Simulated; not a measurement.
With DFT-r²SCAN with PAW potentials, CoSi in the cubic phase (P2_13; Co on 4a, Si on 4a) relaxes to a = 4.383 Å. Against the elements it lies at -46 kJ/mol of atoms, with no fitted shifts.

Electronic character: metallic (no gap).

Measured, for comparison: ΔH_f (eV/atom) -0.51 [room temperature; 298 K; as given in Amanda Wang, Ryan Kingsbury, Matthew McDermott et al., Scientific Reports (2021), doi:10.1038/s41598-021-94550-5] against -0.48. The calculation is for a static lattice.

Symmetry was held in the r²SCAN relaxation. The run is not spin-polarised. The references are the lowest solids computed at this level, not always the standard phases.

Potentials: the later of the program's two PAW sets.
